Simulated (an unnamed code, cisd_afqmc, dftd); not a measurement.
Species: C2H3, charge 0, doublet. C2H3 (SMILES [CH]=C, doublet).
B3LYP-D3(BJ)/def2-TZVP minimum from the unnamed code:
```xyz
5

C      0.0510    -0.5838    -0.0118
C      0.0446     0.7173     0.0179
H     -0.8735    -1.1638    -0.0541
H      0.9720    -1.1602     0.0038
H     -0.6722     1.5232     0.0139
```
Charge 0, spin multiplicity 2.

Property: enthalpy of formation at 298 K (by atomisation, with harmonic B3LYP-D3(BJ) thermal terms and the atoms' measured values of the G2/97 table; no spin-orbit terms), in kcal/mol. Radicals and triplets start from unrestricted determinants; spin-orbit coupling is neglected. Correlated methods leave the cores frozen. Rows without X2C or -DK are non-relativistic. AFQMC/CISD: phaseless, guided by CISD from CCSD amplitudes; bars are statistical, one sigma. Outlying blocks are dropped, and bars are widened where a walk drifts. Over all cases where full CI ran beside it in this data, AFQMC minus full CI had a median of +0.1 mEh and passed +0.4 mEh in a tenth of the cases. CBS(X,Y): correlation extrapolated as X^-3, Hartree-Fock from the larger set (Q,5: extrapolated as (X+1)exp(-9√X)). A bracket is a step between two methods taken in the basis named. The functionals are non-relativistic, so their misses hold any scalar relativity. Double hybrids freeze cores in their MP2 part. 'core' is core correlation in cc-pwCVTZ, 'X2C' scalar relativity in cc-pVTZ-DK, both at CCSD(T). For partners of very few electrons the exact lower level stands in for a higher one. The UHF reference of C2H3 ([CH]=C, doublet) is spin-contaminated (<S^2> up to 0.19 over the pure value in the sets run).

Measured: 71.6 kcal/mol, 299.6 kJ/mol (G2/97 table in ASE (Curtiss et al.)); atomic spin-orbit terms, which the calculations lack, would raise the computed values.

```
level                                                                            program  enthalpy of formation at 298 K (kcal/mol)  error against that value
------------------------------------------------------------------------  --------------  -----------------------------------------  ------------------------
HF/aug-cc-pVTZ                                                                   unnamed                                      179.5                     107.9
B3LYP-D3(BJ)/def2-TZVPD                                                  unnamed + dftd3                                       68.0                      -3.6
CAM-B3LYP-D3(BJ)/def2-TZVPD                                              unnamed + dftd3                                       68.4                      -3.2
wB97M-V/def2-TZVPD                                                               unnamed                                       71.5                      -0.1
B2GP-PLYP-D4/def2-TZVPD                                                  unnamed + dftd4                                       77.0                       5.4
MP2/cc-pVTZ                                                                      unnamed                                       84.6                      13.0
CCSD/cc-pV5Z                                                                     unnamed                                       81.6                      10.0
CCSD(T)/cc-pVTZ                                                                  unnamed                                       83.1                      11.5
CCSD(T)/cc-pVQZ                                                                  unnamed                                       77.0                       5.4
CCSD(T)/CBS(cc-pVTZ,cc-pVQZ) + core + X2C                                        unnamed                                       71.2                      -0.4
CCSD(T)/CBS(cc-pVQZ,cc-pV5Z) + core + X2C                                        unnamed                                       71.6                       0.0
AFQMC/CISD/cc-pVDZ                                                            cisd_afqmc                                105.0 ± 0.3                      33.4
CCSD(T)/CBS(cc-pVQZ,cc-pV5Z) + [CCSDT(Q) - CCSD(T)]/cc-pVTZ + core + X2C         unnamed                                       71.1                      -0.5
```
